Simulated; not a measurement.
# BPN (doublet): the correlation ladder at distance B1–N2 = 3.604 Å, cc-pVDZ, part 2 of 2

Gaussian basis; cc-pVDZ, core rule «outside noble gas», up to 7 orbitals frozen. Earlier steps stand in the parts before.

## (8) CCSDT(Q) on UHF

Input file in.yaml:

```yaml
crystal:
  periodic: [false, false, false]
  atoms:
    - {symbol: B, position_ang: [0.000000, -0.329846, 2.884419]}
    - {symbol: N, position_ang: [0.000000, 0.239574, -0.674313]}
    - {symbol: P, position_ang: [0.000000, 0.090272, -2.210105]}
basis:
  gaussian: {orbitals: cc-pVDZ}
magnetization: {spin_polarized: true, initial_magnetization: 1}
correlation: {method: ccsdt_q, electrons: outside_noble_gas}
```

On the command line:

```console
$ dft run in.yaml --threads 1 --pin off --events-out ev --progress --plain --max-ram 2393MiB
```

The program printed, shortened:

```text
Functional definition: HF
  name "HF"
  cite "Fock, Z. Phys. 61, 126 (1930) doi:10.1007/BF01340294"
  parent pbe
[...]
823 factors; integrals over basis functions are off by at most 1.5e-7 eV
[...]
mean field -11420.32335062 eV, -419.6891421622 hartree, gradient 3.0e-6 eV, S^2 1.702372; 47 other end points of the search recorded, 0 dependent functions left out
determinant -11420.32335062 eV, -419.6891421622 hartree, with singles and doubles -11429.45221655 eV, -420.0246217971 hartree
determinant -11420.32295461 eV, -419.6891276090 hartree, with singles and doubles -11429.45195489 eV, -420.0246121815 hartree
determinant -11420.32182167 eV, -419.6890859741 hartree, with singles and doubles -11429.45183997 eV, -420.0246079581 hartree
determinant -11420.32151517 eV, -419.6890747106 hartree, with singles and doubles -11429.45157865 eV, -420.0245983549 hartree
[...]
determinant -11420.19737745 eV, -419.6845127335 hartree, with singles and doubles -11429.35549350 eV, -420.0210672906 hartree
determinant -11419.72502757 eV, -419.6671541955 hartree, with singles and doubles -11429.50359806 eV, -420.0265100328 hartree
determinant -11419.60012250 eV, -419.6625640188 hartree, with singles and doubles -11429.38842144 eV, -420.0222773701 hartree
7 core orbitals not correlated: weight in the atoms' cores, before any rotation towards them, 1.000 or more for the frozen orbitals, at most 0.000 for the correlated occupied ones
reference -11419.72502758 eV, -419.6671541959 hartree; 7, 6 occupied and 32, 33 virtual orbitals, 823 factors
second order -9.23552327 eV of doubles, -0.00000000 eV of singles
cycle   1  -8.90955159 eV  change    3.3e-1 eV  update   1.6e-1
[...]
cycle  22  -10.27882203 eV  change    1.6e-7 eV  update   1.0e-6
perturbative correction -0.08535515 eV, -0.0031367439 hartree
Total energy: -11430.08920476 eV, -420.0480306820 hartree
```

It took 2.4 min on 1 thread of Arm Neoverse N1, shared host; peak memory 0.48 GiB.

From the report: ⟨S²⟩ of the determinant 0.759 (pure doublet: 0.75); correlation -10.3642 eV; T1 0.018; largest double amplitude 0.16.

## (9) CASSCF and MRCISD+Q, 3 electrons in 3 orbitals

in.yaml: that of step 8 with these lines changed.

```diff
@@ -8,3 +8,3 @@
   gaussian: {orbitals: cc-pVDZ}
-magnetization: {spin_polarized: true, initial_magnetization: 1}
-correlation: {method: ccsdt_q, electrons: outside_noble_gas}
+magnetization: {spin_polarized: false, initial_magnetization: 1}
+correlation: {method: fic_mrcisd_q, electrons: outside_noble_gas, active_space: {window: {electrons: 3, orbitals: 3}}}
```

Same command.

The program printed, shortened:

```text
Functional definition: HF
  name "HF"
  cite "Fock, Z. Phys. 61, 126 (1930) doi:10.1007/BF01340294"
  parent pbe
[...]
463 factors; integrals over basis functions are off by at most 7.3e-4 eV
[...]
mean field -11419.63302329 eV, -419.6637731007 hartree, gradient 6.7e-6 eV, S^2 0.750000; 11 other end points of the search recorded, 0 dependent functions left out
reference -11419.63302329 eV, -419.6637731007 hartree; 14, 13 occupied and 32, 33 virtual orbitals, 463 factors
state -11420.61486009 eV, -419.6998549373 hartree
contracted CI cycle   1: correlation 0.00000000 eV, 0.0000000000 hartree, residual 2.33e1 eV
contracted CI cycle   2: correlation -7.39259670 eV, -0.2716729178 hartree, residual 5.32e0 eV
contracted CI cycle   3: correlation -7.86721730 eV, -0.2891149033 hartree, residual 1.42e0 eV
contracted CI cycle   4: correlation -7.90346221 eV, -0.2904468791 hartree, residual 4.31e-1 eV
contracted CI cycle   5: correlation -7.90682603 eV, -0.2905704972 hartree, residual 1.24e-1 eV
contracted CI cycle   6: correlation -7.90710714 eV, -0.2905808277 hartree, residual 3.47e-2 eV
contracted CI cycle   7: correlation -7.90713060 eV, -0.2905816898 hartree, residual 1.30e-2 eV
contracted CI cycle   8: correlation -7.90713446 eV, -0.2905818316 hartree, residual 5.24e-3 eV
contracted CI cycle   9: correlation -7.90713503 eV, -0.2905818528 hartree, residual 1.81e-3 eV
contracted CI cycle  10: correlation -7.90713510 eV, -0.2905818553 hartree, residual 6.39e-4 eV
state -11420.61486009 eV, -419.6998549373 hartree; corrected -11429.76324725 eV, -420.0360519645 hartree
Total energy: -11429.76324725 eV, -420.0360519645 hartree
```

Run time: 21 s. Hardware: 1 thread of Arm Neoverse N1, shared host.

From the report: 9 determinants; active occupations 1.87, 1.00, 0.13.

## (10) CASSCF and NEVPT2, 3 electrons in 3 orbitals

in.yaml: that of step 9 with these lines changed.

```diff
@@ -9,2 +9,2 @@
 magnetization: {spin_polarized: false, initial_magnetization: 1}
-correlation: {method: fic_mrcisd_q, electrons: outside_noble_gas, active_space: {window: {electrons: 3, orbitals: 3}}}
+correlation: {method: sc_nevpt2, electrons: outside_noble_gas, active_space: {window: {electrons: 3, orbitals: 3}}}
```

The command is unchanged.

The program printed, shortened:

```text
Functional definition: HF
  name "HF"
  cite "Fock, Z. Phys. 61, 126 (1930) doi:10.1007/BF01340294"
  parent pbe
[...]
463 factors; integrals over basis functions are off by at most 7.3e-4 eV
[...]
mean field -11419.63302329 eV, -419.6637731007 hartree, gradient 6.7e-6 eV, S^2 0.750000; 11 other end points of the search recorded, 0 dependent functions left out
reference -11419.63302329 eV, -419.6637731007 hartree; 14, 13 occupied and 32, 33 virtual orbitals, 463 factors
state -11420.61486009 eV, -419.6998549373 hartree
state -11420.61486009 eV, -419.6998549373 hartree; corrected -11428.73528304 eV, -419.9982749766 hartree
Total energy: -11428.73528304 eV, -419.9982749766 hartree
```

Run time: 21 s. Hardware: 1 thread of Arm Neoverse N1, shared host.

From the report: 9 determinants; active occupations 1.87, 1.00, 0.13.

## (11) CASSCF and NEVPT2, 9 electrons in 10 orbitals

in.yaml: that of step 10 with these lines changed.

```diff
@@ -9,2 +9,2 @@
 magnetization: {spin_polarized: false, initial_magnetization: 1}
-correlation: {method: sc_nevpt2, electrons: outside_noble_gas, active_space: {window: {electrons: 3, orbitals: 3}}}
+correlation: {method: sc_nevpt2, electrons: outside_noble_gas, active_space: {window: {electrons: 9, orbitals: 10}, shells: [{species: B, l: s, shell: 2}, {species: B, l: p, shell: 2}, {species: "N", l: p, shell: 2}, {species: P, l: p, shell: 3}]}}
```

Same command.

The program printed, shortened:

```text
Functional definition: HF
  name "HF"
  cite "Fock, Z. Phys. 61, 126 (1930) doi:10.1007/BF01340294"
  parent pbe
[...]
823 factors; integrals over basis functions are off by at most 1.5e-7 eV
[...]
mean field -11419.63312135 eV, -419.6637767044 hartree, gradient 6.7e-6 eV, S^2 0.750000; 11 other end points of the search recorded, 0 dependent functions left out
reference -11419.63312135 eV, -419.6637767044 hartree; 14, 13 occupied and 32, 33 virtual orbitals, 823 factors
state -11424.25452742 eV, -419.8336102448 hartree
state -11424.25452742 eV, -419.8336102448 hartree; corrected -11428.82243126 eV, -420.0014776149 hartree
Total energy: -11428.82243126 eV, -420.0014776149 hartree
Checks for a lower state left out: starts, orbital_swaps
```

It took 19 s on 1 thread of Arm Neoverse N1, shared host.

From the report: 26,460 determinants; active occupations 1.97, 1.91, 1.91, 1.89, 1.00, 0.09, 0.09, 0.06, 0.05, 0.03.

## (12) Natural occupations

Natural occupations of the CASSCF valence state about the gap (report; correlated orbitals 1 to 10): 1.969, 1.906, 1.906, 1.892, 1.000, 0.094, 0.094, 0.055, 0.053, 0.032. The count of effectively unpaired electrons, Σ n²(2 − n)², is 1.20; a single determinant of this spin has 1.

## (13) Misses and costs

No level here is safe as a reference; RCCSDT(Q) serves as a yardstick only. Rows without a time come out of other runs: HF, MP2 and CCSD of CCSD(T), CCSDT of CCSDT(Q), CASSCF and MRCISD of the multireference runs. The times of RCCSD(T), UCCSD(T) include forces.

Differences are taken before rounding.

```
        method  energy from the lowest RHF (meV)  from RCCSDT(Q) (meV)     time
           RHF                               0.0              +10453.4         
          RMP2                           -9324.0               +1129.3         
          UMP2                           -9327.4               +1125.9         
          CISD                           -8598.8               +1854.5      8 s
         RCCSD                           -9868.3                +585.0         
         UCCSD                           -9870.5                +582.9         
      RCCSD(T)                          -10367.3                 +86.1     35 s
      UCCSD(T)                          -10367.5                 +85.8     62 s
       BCCD(T)                          -10368.8                 +84.5     23 s
        RCCSDT                          -10370.8                 +82.5         
        UCCSDT                          -10370.8                 +82.5         
     RCCSDT(Q)                          -10453.4                     0  1.9 min
     UCCSDT(Q)                          -10456.2                  -2.8  2.4 min
   CASSCF pair                            -981.8               +9471.5         
   NEVPT2 pair                           -9102.3               +1351.1     21 s
   MRCISD pair                           -8889.0               +1564.4         
 MRCISD+Q pair                          -10130.2                +323.1     21 s
CASSCF valence                           -4621.5               +5831.9         
NEVPT2 valence                           -9189.4               +1264.0     19 s
```

Among the levels timed on like hardware and quicker than the yardstick, those that no quicker one beats, quickest first: CISD (8 s, +1854.5 meV); NEVPT2 valence (19 s, +1264.0 meV); MRCISD+Q pair (21 s, +323.1 meV); BCCD(T) (23 s, +84.5 meV).

Left out of the table: UHF (another determinant or state than the rows shown).

## (14) What came out

This closing draws on all 2 parts.

| quantity | value |
| --- | --- |
| RCCSDT(Q) below the RHF energy | -10.4534 eV |
| RMP2 from RCCSDT(Q) | +1129.3 meV |
| UMP2 from RCCSDT(Q) | +1125.9 meV |
| RCCSD from RCCSDT(Q) | +585.0 meV |
| RCCSD(T) from RCCSDT(Q) | +86.1 meV |
| UCCSD(T) from RCCSDT(Q) | +85.8 meV |
| UCCSDT(Q) from RCCSDT(Q) | -2.8 meV |
| NEVPT2 pair from RCCSDT(Q) | +1351.1 meV |
| MRCISD+Q pair from RCCSDT(Q) | +323.1 meV |
| NEVPT2 valence from RCCSDT(Q) | +1264.0 meV |
| T1 diagnostic | 0.020 |
| effectively unpaired electrons | 1.20 |

RCCSD(T) misses by +86.1 meV, 0.8 % of the correlation energy. The occupations show some static correlation. Coupled cluster took another determinant than the lowest Hartree-Fock one. Warnings: spin contamination; coupled cluster took another determinant than the lowest.
